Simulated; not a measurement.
# O2 (triplet): energies up the ladder

The task, for O2 (triplet): energies up the ladder. Spin multiplicity 3.

Computed with an electronic-structure code (the levels named in each step, unless a step's input says otherwise).

**Measured values to compare with.**


“Quantitative study of molecular N2 trapped in disordered GaN:O films”, 2004, arxiv:cond-mat/0408174 reports, for the gas of O2 at 300 K: vibrational band 1556 cm⁻¹.

How close the calculation comes is told below.

**1. Starting point**

Bond lengths: O1–O2 1.210 Å.

Coordinates:

```xyz
2

O     0.0000    0.0000    0.0000
O     0.0000    0.0000    1.2098
```

**2. A rough first relaxation, PBE-D4/def2-SVPD**

Contents of input.yaml:

```yaml
crystal:
  periodic: [false, false, false]
  atoms:
    - { symbol: O, position_ang: [0.0, 0.0, 0.0] }
    - { symbol: O, position_ang: [0.0, 0.0, 1.20982] }
magnetization:
  spin_polarized: true
  initial_magnetization: 2
basis:
  gaussian: { orbitals: def2-SVPD }
hamiltonian:
  xc: pbe
  dispersion: d4
relax:
  f_tol: 0.03
  max_steps: 200
```

Started as:

```sh
$ dft run input.yaml --threads 2 --pin off --max-ram 5120MiB --backend cpu --events-out ev --progress --plain --runs-dir out
```

Standard output, cut to the lines that bear on the results:

```text
Warning: RAYON_NUM_THREADS=2 ignored (pool sized by the plan → 2); use --threads N
[...]
Functional definition: PBE
[...]
370 factors; their error is unknown
[...]
mean field -4083.81668436 eV, -150.0774950399 hartree, gradient 4.2e-5 eV, S^2 2.004352; 0 other end points of the search recorded, 0 dependent functions left out
[...]
reference -4083.81672483 eV, -150.0774965270 hartree; 9, 7 occupied and 37, 39 virtual orbitals, 370 factors
relax step   1: F+E_penalty+E_count = -4083.82427101 eV  Δ(F+E_penalty+E_count) = +0.000e0 eV  max|allowed force component| = 4.284e-1 eV/Å  Δτ_max = 0.0000 Å  (23 SCF iters, accepted)
[...]
relax step   2: F+E_penalty+E_count = -4083.82539305 eV  Δ(F+E_penalty+E_count) = -1.122e-3 eV  max|allowed force component| = 1.056e-1 eV/Å  Δτ_max = 0.0021 Å  (29 SCF iters, accepted)
[...]
relax step   3: F+E_penalty+E_count = -4083.82546733 eV  Δ(F+E_penalty+E_count) = -7.428e-5 eV  max|allowed force component| = 1.640e-3 eV/Å  Δτ_max = 0.0007 Å  (22 SCF iters, accepted)
370 factors; their error is unknown
[...]
mean field -4083.81788094 eV, -150.0775390134 hartree, gradient 7.9e-6 eV, S^2 2.004388; 1 other end points of the search recorded, 0 dependent functions left out
[...]
reference -4083.81792132 eV, -150.0775404972 hartree; 9, 7 occupied and 37, 39 virtual orbitals, 370 factors
Total energy: -4083.82550771 eV, -150.0778192918 hartree
Atom 0 at     0.000000     0.000000    -0.002801 Å, force    -0.000000    -0.000000    -0.001640 eV/Å
Atom 1 at    -0.000000    -0.000000     1.212621 Å, force     0.000000     0.000000     0.001640 eV/Å
Dipole moment:     0.000000     0.000000    -0.000000 e Å
```

Run time: 6.9 s. Hardware: 2 threads of Intel Xeon at 2.50GHz (Skylake/Cascade Lake), shared host; peak memory 0.1 GiB.

Step by step:

| step | energy from step 1 (eV) | largest force component (eV/Å) |
| --- | --- | --- |
| 1 | 0.0000 | 0.4284 |
| 2 | -0.0011 | 0.1056 |
| 3 | -0.0012 | 0.0016 |

Step 1 is the start.

Before: Bond lengths: O1–O2 1.210 Å.

After: Bond lengths: O1–O2 1.215 Å.

**3. Relaxation, PBE0-D4/def2-TZVPPD**

Contents of input.yaml:

```yaml
crystal:
  periodic: [false, false, false]
  atoms:
    - { symbol: O, position_ang: [0.0, 0.0, -0.00280134] }
    - { symbol: O, position_ang: [0.0, 0.0, 1.21262134] }
magnetization:
  spin_polarized: true
  initial_magnetization: 2
basis:
  gaussian: { orbitals: def2-TZVPPD.json }
hamiltonian:
  xc: pbe0
  dispersion: d4
relax:
  f_tol: 0.002
  max_steps: 150
```

Started as:

```sh
$ dft run input.yaml --threads 2 --pin off --max-ram 5120MiB --backend cpu --events-out ev --progress --plain --runs-dir out
```

Standard output, cut to the lines that bear on the results:

```text
Warning: RAYON_NUM_THREADS=2 ignored (pool sized by the plan → 2); use --threads N
[...]
Functional definition: PBE0
[...]
368 factors; their error is unknown
[...]
mean field -4088.12371445 eV, -150.2357754762 hartree, gradient 2.6e-5 eV, S^2 2.010421; 0 other end points of the search recorded, 0 dependent functions left out
[...]
reference -4088.12374844 eV, -150.2357767253 hartree; 9, 7 occupied and 71, 73 virtual orbitals, 368 factors
[...]
reference -4088.14507788 eV, -150.2365605678 hartree; 9, 7 occupied and 71, 73 virtual orbitals, 368 factors
Total energy: -4088.15119515 eV, -150.2367853734 hartree
Atom 0 at     0.000000     0.000000     0.008611 Å, force    -0.000000    -0.000000     0.000253 eV/Å
Atom 1 at    -0.000000    -0.000000     1.201209 Å, force     0.000000     0.000000    -0.000253 eV/Å
Dipole moment:     0.000000     0.000000    -0.000000 e Å
```

Run time: 13 s. Hardware: 2 threads of Intel Xeon at 2.50GHz (Skylake/Cascade Lake), shared host; peak memory 0.12 GiB.

Step by step:

| step | E - E(step 1) (eV) | largest force component (eV/Å) |
| --- | --- | --- |
| 1 | 0.0000 | 1.8200 |
| 2 | -0.0204 | 0.3966 |
| 3 | -0.0213 | 0.0240 |
| 4 | -0.0213 | 0.0003 |

Step 1 is the start.

Before: Bond lengths: O1–O2 1.215 Å.

After: Bond lengths: O1–O2 1.193 Å.

**4. Frequencies, PBE0-D4/def2-TZVPPD**

Contents of input.yaml:

```yaml
crystal:
  periodic: [false, false, false]
  atoms:
    - { symbol: O, position_ang: [0.0, 0.0, 0.00861075] }
    - { symbol: O, position_ang: [0.0, 0.0, 1.20120925] }
magnetization:
  spin_polarized: true
  initial_magnetization: 2
basis:
  gaussian: { orbitals: def2-TZVPPD.json }
hamiltonian:
  xc: pbe0
  dispersion: d4
phonons: {}
```

Started as:

```sh
$ dft run input.yaml --threads 2 --pin off --max-ram 5120MiB --backend cpu --events-out ev --progress --plain --runs-dir out
```

Standard output, cut to the lines that bear on the results:

```text
Warning: RAYON_NUM_THREADS=2 ignored (pool sized by the plan → 2); use --threads N
[...]
Functional definition: PBE0
[...]
368 factors; their error is unknown
[...]
mean field -4088.14504302 eV, -150.2365592866 hartree, gradient 3.7e-5 eV, S^2 2.009990; 0 other end points of the search recorded, 0 dependent functions left out
[...]
reference -4088.14507788 eV, -150.2365605678 hartree; 9, 7 occupied and 71, 73 virtual orbitals, 368 factors
[...]
368 factors; their error is unknown
[...]
reference -4088.14480912 eV, -150.2365506909 hartree; 9, 7 occupied and 71, 73 virtual orbitals, 368 factors
Total energy: -4088.15119515 eV, -150.2367853734 hartree
Atom 0 at     0.000000     0.000000     0.008611 Å, force     0.000000    -0.000000     0.000257 eV/Å
Atom 1 at     0.000000     0.000000     1.201209 Å, force    -0.000000    -0.000000    -0.000257 eV/Å
Dipole moment:    -0.000000     0.000000    -0.000000 e Å
Vibrations: 1712.76 cm⁻¹, zero-point energy 0.106177 eV
```

Run time: 13 s. Hardware: 2 threads of Intel Xeon at 2.50GHz (Skylake/Cascade Lake), shared host; peak memory 0.12 GiB.

Harmonic frequencies (cm⁻¹; negative: imaginary): 1713.

**5. Single point, PBE-D4/def2-TZVPPD**

input.yaml: that of step 4 with these lines changed.

```diff
@@ -11,4 +11,3 @@
 hamiltonian:
-  xc: pbe0
+  xc: pbe
   dispersion: d4
-phonons: {}
```

Started as:

```sh
$ dft run input.yaml --threads 2 --pin off --max-ram 5120MiB --backend cpu --events-out ev --progress --plain --runs-dir out
```

Standard output, cut to the lines that bear on the results:

```text
Warning: RAYON_NUM_THREADS=2 ignored (pool sized by the plan → 2); use --threads N
[...]
Functional definition: PBE
[...]
368 factors; their error is unknown
[...]
mean field -4088.49002679 eV, -150.2492372065 hartree, gradient 4.1e-6 eV, S^2 2.004457; 0 other end points of the search recorded, 0 dependent functions left out
reference -4088.49008032 eV, -150.2492391735 hartree; 9, 7 occupied and 71, 73 virtual orbitals, 368 factors
Total energy: -4088.49766775 eV, -150.2495180067 hartree
```

Run time: 2.2 s. Hardware: 2 threads of Intel Xeon at 2.50GHz (Skylake/Cascade Lake), shared host; peak memory 0.1 GiB.

**6. Single point, r2SCAN-D4/def2-TZVPPD**

input.yaml: that of step 5 with these lines changed.

```diff
@@ -11,3 +11,3 @@
 hamiltonian:
-  xc: pbe
+  xc: r2scan
   dispersion: d4
```

Started as:

```sh
$ dft run input.yaml --threads 2 --pin off --max-ram 5120MiB --backend cpu --events-out ev --progress --plain --runs-dir out
```

Standard output, cut to the lines that bear on the results:

```text
Warning: RAYON_NUM_THREADS=2 ignored (pool sized by the plan → 2); use --threads N
[...]
Functional definition: r2SCAN
[...]
368 factors; their error is unknown
[...]
mean field -4090.54439697 eV, -150.3247339182 hartree, gradient 6.5e-6 eV, S^2 2.010163; 0 other end points of the search recorded, 0 dependent functions left out
reference -4090.54441497 eV, -150.3247345796 hartree; 9, 7 occupied and 71, 73 virtual orbitals, 368 factors
Total energy: -4090.54614484 eV, -150.3247981513 hartree
```

Run time: 3 s. Hardware: 2 threads of Intel Xeon at 2.50GHz (Skylake/Cascade Lake), shared host; peak memory 0.12 GiB.

**7. Single point, B3LYP-D4/def2-TZVPPD**

input.yaml: that of step 6 with these lines changed.

```diff
@@ -11,3 +11,3 @@
 hamiltonian:
-  xc: r2scan
+  xc: { name: B3LYP }
   dispersion: d4
```

Started as:

```sh
$ dft run input.yaml --threads 2 --pin off --max-ram 5120MiB --backend cpu --events-out ev --progress --plain --runs-dir out
```

Standard output, cut to the lines that bear on the results:

```text
Warning: RAYON_NUM_THREADS=2 ignored (pool sized by the plan → 2); use --threads N
[...]
Functional definition: B3LYP
[...]
368 factors; their error is unknown
[...]
mean field -4092.33592790 eV, -150.3905714656 hartree, gradient 2.3e-5 eV, S^2 2.009243; 0 other end points of the search recorded, 0 dependent functions left out
reference -4092.33612745 eV, -150.3905787986 hartree; 9, 7 occupied and 71, 73 virtual orbitals, 368 factors
Total energy: -4092.34836344 eV, -150.3910284630 hartree
```

It took 2.8 s on 2 threads of Intel Xeon at 2.50GHz (Skylake/Cascade Lake), shared host; peak memory 0.11 GiB.

**8. Single point, wB97M-V/def2-TZVPPD**

input.yaml: that of step 7 with these lines changed.

```diff
@@ -11,3 +11,2 @@
 hamiltonian:
-  xc: { name: B3LYP }
-  dispersion: d4
+  xc: { name: wB97M-V }
```

Started as:

```sh
$ dft run input.yaml --threads 2 --pin off --max-ram 5120MiB --backend cpu --events-out ev --progress --plain --runs-dir out
```

Standard output, cut to the lines that bear on the results:

```text
Warning: RAYON_NUM_THREADS=2 ignored (pool sized by the plan → 2); use --threads N
[...]
Functional definition: wB97M-V
[...]
  gx(w, u) = 1 - cx + cx01*u + cx10*w
  gss(w, u) = css00 + css04*u^4 + css10*w + css20*w^2 + css43*w^4*u^3
  gos(w, u) = cos00 + cos10*w + (cos20 + cos21*u)*w^2 + (cos60 + cos61*u)*w^6
[...]
      + integral(e_c_pw_mod_opposite_spin*gos(b97_w_opposite, b97_u_opposite)) + vv10(b, c)
368 factors; their error is unknown
104 factors; integrals over basis functions are off by at most 2.5e-5 eV
[...]
mean field -4091.28137299 eV, -150.3518172872 hartree, gradient 2.7e-5 eV, S^2 2.008202; 0 other end points of the search recorded, 0 dependent functions left out
reference -4091.28142885 eV, -150.3518193402 hartree; 9, 7 occupied and 71, 73 virtual orbitals, 368 factors
Total energy: -4091.28142885 eV, -150.3518193402 hartree
```

It took 5 s on 2 threads of Intel Xeon at 2.50GHz (Skylake/Cascade Lake), shared host; peak memory 0.16 GiB.

**9. Single point, B2PLYP/def2-TZVPPD**

input.yaml: that of step 8 with these lines changed.

```diff
@@ -11,2 +11,2 @@
 hamiltonian:
-  xc: { name: wB97M-V }
+  xc: { name: B2PLYP }
```

Started as:

```sh
$ dft run input.yaml --threads 2 --pin off --max-ram 5120MiB --backend cpu --events-out ev --progress --plain --runs-dir out
```

Standard output, cut to the lines that bear on the results:

```text
Warning: RAYON_NUM_THREADS=2 ignored (pool sized by the plan → 2); use --threads N
[...]
Functional definition: B2PLYP
[...]
503 factors; integrals over basis functions are off by at most 8.7e-4 eV
[...]
mean field -4085.97523952 eV, -150.1568204790 hartree, gradient 4.1e-6 eV, S^2 2.020840; 0 other end points of the search recorded, 0 dependent functions left out
2 core orbitals not correlated: weight in the atoms' cores, before any rotation towards them, 1.000 or more for the frozen orbitals, at most 0.000 for the correlated occupied ones
reference -4085.97535569 eV, -150.1568247481 hartree; 7, 5 occupied and 71, 73 virtual orbitals, 503 factors
second order -14.41964617 eV of doubles, -0.00000000 eV of singles
Total energy: -4089.86866016 eV, -150.2999010483 hartree
```

Wall time 3.4 s (2 threads of Intel Xeon at 2.50GHz (Skylake/Cascade Lake), shared host); peak memory 0.12 GiB.

**10. Single point, LDA/def2-TZVPPD**

input.yaml: that of step 9 with these lines changed.

```diff
@@ -11,2 +11,2 @@
 hamiltonian:
-  xc: { name: B2PLYP }
+  xc: lda
```

Started as:

```sh
$ dft run input.yaml --threads 2 --pin off --max-ram 5120MiB --backend cpu --events-out ev --progress --plain --runs-dir out
```

Standard output, cut to the lines that bear on the results:

```text
Warning: RAYON_NUM_THREADS=2 ignored (pool sized by the plan → 2); use --threads N
[...]
Functional definition: SPW92
[...]
368 factors; their error is unknown
[...]
mean field -4063.36135119 eV, -149.3257754110 hartree, gradient 3.8e-6 eV, S^2 2.003771; 0 other end points of the search recorded, 0 dependent functions left out
reference -4063.36139523 eV, -149.3257770294 hartree; 9, 7 occupied and 71, 73 virtual orbitals, 368 factors
Total energy: -4063.36139523 eV, -149.3257770294 hartree
```

It took 1.3 s on 2 threads of Intel Xeon at 2.50GHz (Skylake/Cascade Lake), shared host; peak memory 0.098 GiB.

**11. Single point, PBE0-D4/def2-SVPD**

input.yaml: that of step 10 with these lines changed.

```diff
@@ -9,4 +9,5 @@
 basis:
-  gaussian: { orbitals: def2-TZVPPD.json }
+  gaussian: { orbitals: def2-SVPD }
 hamiltonian:
-  xc: lda
+  xc: pbe0
+  dispersion: d4
```

Started as:

```sh
$ dft run input.yaml --threads 2 --pin off --max-ram 5120MiB --backend cpu --events-out ev --progress --plain --runs-dir out
```

Standard output, cut to the lines that bear on the results:

```text
Warning: RAYON_NUM_THREADS=2 ignored (pool sized by the plan → 2); use --threads N
[...]
Functional definition: PBE0
[...]
370 factors; their error is unknown
[...]
mean field -4083.39282903 eV, -150.0619186437 hartree, gradient 5.0e-6 eV, S^2 2.009651; 0 other end points of the search recorded, 0 dependent functions left out
reference -4083.39286080 eV, -150.0619198113 hartree; 9, 7 occupied and 37, 39 virtual orbitals, 370 factors
Total energy: -4083.39897807 eV, -150.0621446169 hartree
```

Run time: 1.4 s. Hardware: 2 threads of Intel Xeon at 2.50GHz (Skylake/Cascade Lake), shared host; peak memory 0.094 GiB.

**12. Single point, PBE-D4/def2-SVPD**

input.yaml: that of step 11 with these lines changed.

```diff
@@ -11,3 +11,3 @@
 hamiltonian:
-  xc: pbe0
+  xc: pbe
   dispersion: d4
```

Started as:

```sh
$ dft run input.yaml --threads 2 --pin off --max-ram 5120MiB --backend cpu --events-out ev --progress --plain --runs-dir out
```

Standard output, cut to the lines that bear on the results:

```text
Warning: RAYON_NUM_THREADS=2 ignored (pool sized by the plan → 2); use --threads N
[...]
Functional definition: PBE
[...]
370 factors; their error is unknown
[...]
mean field -4083.79727008 eV, -150.0767815784 hartree, gradient 4.1e-5 eV, S^2 2.004240; 0 other end points of the search recorded, 0 dependent functions left out
reference -4083.79731083 eV, -150.0767830758 hartree; 9, 7 occupied and 37, 39 virtual orbitals, 370 factors
Total energy: -4083.80489827 eV, -150.0770619090 hartree
```

It took 1.2 s on 2 threads of Intel Xeon at 2.50GHz (Skylake/Cascade Lake), shared host; peak memory 0.091 GiB.

**13. Single point, CCSD(T)/def2-TZVPPD**

input.yaml: that of step 12 with these lines changed.

```diff
@@ -9,5 +9,6 @@
 basis:
-  gaussian: { orbitals: def2-SVPD }
-hamiltonian:
-  xc: pbe
-  dispersion: d4
+  gaussian: { orbitals: def2-TZVPPD.json }
+correlation:
+  method: ccsd_t
+scf:
+  omitted_lower_state_checks: [cluster_reference]
```

Started as:

```sh
$ dft run input.yaml --threads 2 --pin off --max-ram 5120MiB --backend cpu --events-out ev --progress --plain --runs-dir out
```

Standard output, cut to the lines that bear on the results:

```text
Warning: RAYON_NUM_THREADS=2 ignored (pool sized by the plan → 2); use --threads N
[...]
Functional definition: HF
[...]
503 factors; integrals over basis functions are off by at most 8.7e-4 eV
[...]
mean field -4073.17446997 eV, -149.6864008746 hartree, gradient 8.8e-7 eV, S^2 2.046667; 2 other end points of the search recorded, 0 dependent functions left out
2 core orbitals not correlated: weight in the atoms' cores, before any rotation towards them, 1.000 or more for the frozen orbitals, at most 0.000 for the correlated occupied ones
reference -4073.17446997 eV, -149.6864008746 hartree; 7, 5 occupied and 71, 73 virtual orbitals, 503 factors
second order -11.71457499 eV of doubles, -0.00000000 eV of singles
cycle   1  -11.35561740 eV  change    3.6e-1 eV  update   8.1e-2
[...]
cycle   8  -11.80307559 eV  change   -7.5e-6 eV  update   1.1e-5
perturbative correction -0.47696960 eV, -0.0175283096 hartree
Total energy: -4085.45451516 eV, -150.1376842117 hartree
Checks for a lower state left out: cluster_reference
```

It took 9.4 s on 2 threads of Intel Xeon at 2.50GHz (Skylake/Cascade Lake), shared host; peak memory 0.31 GiB.

**14. Single point, CCSD(T)/def2-QZVPPD**

input.yaml: that of step 13 with these lines changed.

```diff
@@ -9,3 +9,3 @@
 basis:
-  gaussian: { orbitals: def2-TZVPPD.json }
+  gaussian: { orbitals: def2-QZVPPD.json }
 correlation:
```

Started as:

```sh
$ dft run input.yaml --threads 2 --pin off --max-ram 5120MiB --backend cpu --events-out ev --progress --plain --runs-dir out
```

Standard output, cut to the lines that bear on the results:

```text
Warning: RAYON_NUM_THREADS=2 ignored (pool sized by the plan → 2); use --threads N
[...]
Functional definition: HF
[...]
803 factors; integrals over basis functions are off by at most 1.2e-3 eV
[...]
mean field -4073.34674063 eV, -149.6927317044 hartree, gradient 6.2e-7 eV, S^2 2.047170; 2 other end points of the search recorded, 0 dependent functions left out
2 core orbitals not correlated: weight in the atoms' cores, before any rotation towards them, 1.000 or more for the frozen orbitals, at most 0.000 for the correlated occupied ones
reference -4073.34674063 eV, -149.6927317044 hartree; 7, 5 occupied and 123, 125 virtual orbitals, 803 factors
second order -12.61280496 eV of doubles, -0.00000000 eV of singles
cycle   1  -12.13792726 eV  change    4.7e-1 eV  update   8.3e-2
[...]
cycle   9  -12.59949969 eV  change    5.2e-6 eV  update   3.0e-6
perturbative correction -0.53704847 eV, -0.0197361671 hartree
Total energy: -4086.48328878 eV, -150.1754909448 hartree
Checks for a lower state left out: cluster_reference
```

Run time: 28 s. Hardware: 2 threads of Intel Xeon at 2.50GHz (Skylake/Cascade Lake), shared host; peak memory 1 GiB.

**15. Extrapolation to the basis-set limit**

CCSD(T)/CBS estimate, frozen core: CCSD(T) correlation extrapolated, from def2-TZVPPD and def2-QZVPPD: mean field -4073.3705 eV, total -4087.1415 eV. The exponents are 7.88 (mean field) and 2.97 (correlation).

**16. The anion of multiplicity 2 at the same geometry, PBE0-D4/def2-TZVPPD**

Contents of input.yaml:

```yaml
crystal:
  periodic: [false, false, false]
  atoms:
    - { symbol: O, position_ang: [0.0, 0.0, 0.00861075] }
    - { symbol: O, position_ang: [0.0, 0.0, 1.20120925] }
magnetization:
  spin_polarized: true
  initial_magnetization: 1
total_charge: -1
basis:
  gaussian: { orbitals: def2-TZVPPD.json }
hamiltonian:
  xc: pbe0
  dispersion: d4
```

Started as:

```sh
$ dft run input.yaml --threads 2 --pin off --max-ram 5120MiB --backend cpu --events-out ev --progress --plain --runs-dir out
```

Standard output, cut to the lines that bear on the results:

```text
Warning: RAYON_NUM_THREADS=2 ignored (pool sized by the plan → 2); use --threads N
[...]
Functional definition: PBE0
[...]
368 factors; their error is unknown
[...]
mean field -4087.88502272 eV, -150.2270037168 hartree, gradient 7.0e-6 eV, S^2 0.756609; 4 other end points of the search recorded, 0 dependent functions left out
reference -4087.88504568 eV, -150.2270045607 hartree; 9, 8 occupied and 71, 72 virtual orbitals, 368 factors
Total energy: -4087.89467099 eV, -150.2273582843 hartree
```

Run time: 6.5 s. Hardware: 2 threads of Intel Xeon at 2.50GHz (Skylake/Cascade Lake), shared host; peak memory 0.12 GiB.

**17. The anion of multiplicity 2 at the same geometry, PBE-D4/def2-TZVPPD**

input.yaml: that of step 16 with these lines changed.

```diff
@@ -12,3 +12,3 @@
 hamiltonian:
-  xc: pbe0
+  xc: pbe
   dispersion: d4
```

Started as:

```sh
$ dft run input.yaml --threads 2 --pin off --max-ram 5120MiB --backend cpu --events-out ev --progress --plain --runs-dir out
```

Standard output, cut to the lines that bear on the results:

```text
Warning: RAYON_NUM_THREADS=2 ignored (pool sized by the plan → 2); use --threads N
[...]
Functional definition: PBE
[...]
368 factors; their error is unknown
[...]
mean field -4088.27114562 eV, -150.2411934718 hartree, gradient 9.7e-6 eV, S^2 0.753848; 13 other end points of the search recorded, 0 dependent functions left out
reference -4088.27117063 eV, -150.2411943909 hartree; 9, 8 occupied and 71, 72 virtual orbitals, 368 factors
Total energy: -4088.28310919 eV, -150.2416331249 hartree
```

Wall time 20 s (2 threads of Intel Xeon at 2.50GHz (Skylake/Cascade Lake), shared host); peak memory 0.12 GiB.

**18. The anion of multiplicity 2 at the same geometry, r2SCAN-D4/def2-TZVPPD**

input.yaml: that of step 17 with these lines changed.

```diff
@@ -12,3 +12,3 @@
 hamiltonian:
-  xc: pbe
+  xc: r2scan
   dispersion: d4
```

Started as:

```sh
$ dft run input.yaml --threads 2 --pin off --max-ram 5120MiB --backend cpu --events-out ev --progress --plain --runs-dir out
```

Standard output, cut to the lines that bear on the results:

```text
Warning: RAYON_NUM_THREADS=2 ignored (pool sized by the plan → 2); use --threads N
[...]
Functional definition: r2SCAN
[...]
368 factors; their error is unknown
[...]
mean field -4090.14049107 eV, -150.3098906499 hartree, gradient 4.4e-6 eV, S^2 0.758516; 13 other end points of the search recorded, 0 dependent functions left out
reference -4090.14050800 eV, -150.3098912722 hartree; 9, 8 occupied and 71, 72 virtual orbitals, 368 factors
Total energy: -4090.14322989 eV, -150.3099912999 hartree
```

It took 25 s on 2 threads of Intel Xeon at 2.50GHz (Skylake/Cascade Lake), shared host; peak memory 0.15 GiB.

(Continued in part 2 of 2.)
